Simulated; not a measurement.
**H2F (doublet): inputs that go wrong at distance H1–H2 along a hydrogen transfer = 1.166 Å**

1 input is run for H2F (doublet) as typed; the log has to tell whether the result can be used and what must change.

Computed with an electronic-structure code, Gaussian basis. Level: the settings change from run to run.

**1. The geometry**

The geometry derives from fragments relaxed apart (PBE0/def2-TZVP) and kept rigid, so it is no stationary point. A hydrogen atom is moved between rigid fragments.

3 atoms, charge 0, spin multiplicity 2.

Atoms are counted from 1 here; the program's logs count them from 0.

Bond lengths: H2–F3 0.970 Å.

**2. Input 1**

Contents of in.yaml:

```yaml
crystal:
  periodic: [false, false, false]
  atoms:
    - {symbol: H, position_ang: [0.000000, 0.000000, -1.100667]}
    - {symbol: H, position_ang: [0.000000, 0.000000, 0.065333]}
    - {symbol: F, position_ang: [0.000000, 0.000000, 1.035333]}
basis:
  gaussian: {orbitals: 6-31G, point_charges: [{charge: -0.50, position_ang: [4.754, 0.175, -0.980]}]}
magnetization: {spin_polarized: false, initial_magnetization: 1}
correlation: {method: ccsd_t, frozen_orbitals: {H: 9}}
scf: {lower_state_search: off}
```

Command:

```console
$ dft run in.yaml --threads 1 --pin off --events-out ev --progress --plain --max-ram 2393MiB
```

The program printed:

```text
Functional definition: HF
  name "HF"
  cite "Fock, Z. Phys. 61, 126 (1930) doi:10.1007/BF01340294"
  parent pbe
  exchange = exact_x
  correlation = 0
these checks for a lower state are left out or cut short: stability, starts, cluster_reference, orbital_swaps, neighbouring_geometries, increment
Error: "frozen_orbitals" has no count for F
```

Wall time 0.03 s (1 thread of Arm Neoverse V2, shared host).

What is wrong: The run was refused. The frozen-orbital counts are incomplete or too large. To mend it, leave frozen_orbitals out, or give each element a count that its core has.

**3. Summary**

```tsv
input	level	ended	cause	time
1	CCSD(T) on ROHF/6-31G	refused	the frozen-orbital counts are incomplete or too large	0.03 s
```

1 refused.
